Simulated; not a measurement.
With plane-wave PAW PBE, GeO2 in the rutile structure (P4_2/mnm) relaxes to a = 4.488 Å, c = 2.905 Å. Ge has 6 nearest neighbours from 1.90 Å (octahedral); O has 3 nearest neighbours from 1.90 Å (trigonal planar). Its formation energy from the elements is -1.56 eV/atom, with no fitted shifts.

The Kohn–Sham gap is 1.22 eV (direct). The valence maximum lies at Γ and the conduction minimum at Γ.

Measured, for comparison: gap (eV) 4.68 [direct (forbidden), UV absorption; temperature not stated; as given in Kelsey A. Mengle, Sieun Chae, Emmanouil Kioupakis, Journal of Applied Physics (2019), arXiv:1905.10301] against 1.22 (no spin–orbit coupling); a (Å) 4.397 [temperature not stated; as given in Shoichiro Saito, Tomoya Ono, Japanese Journal of Applied Physics (2011), arXiv:1008.4998] against 4.488; c (Å) 2.862 [room temperature; as given in Zenji Hiroi, Progress in Solid State Chemistry (2015), arXiv:1503.02262] against 2.905. The calculation is for a static lattice.

Symmetry was held in the PBE relaxation. The references are the lowest solids computed at this level, not always the standard phases (solids in place of the gases). Spin–orbit coupling is left out wherever it is not named.

Potentials: the earlier of the program's two PAW sets.
